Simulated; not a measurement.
According to HSE06 in a plane-wave PAW code, MgF2 in the rutile structure (P4_2/mnm) relaxes to a = 4.642 Å, c = 3.056 Å. Mg has 6 nearest neighbours from 1.99 Å (octahedral); F has 3 nearest neighbours from 1.99 Å (trigonal planar).

It is gapped at this level: 9.39 eV (direct). The valence maximum lies at Γ and the conduction minimum at Γ.

An equation-of-state fit gives a bulk modulus of 99.2 GPa. Bader charges are Mg +1.79, F -0.90 e.

Measured, for comparison: gap (eV) 12.40 [temperature not stated; as given in Andrés Aguado, Andrés Ayuela, José M. López et al., Journal of the Physical Society of Japan (1999), arXiv:cond-mat/9901145] against 9.39. The calculation is for a static lattice.

Symmetry was held in the HSE06 relaxation. The hybrid was solved on a coarse mesh, the path and, where they were found, the r²SCAN edge points; its band edges are the extreme levels among these.

Potentials: the earlier of the program's two PAW sets. The files were generated under PBE; for other functionals the program regenerates the frozen cores, and for LDA and PBEsol the local potential too.
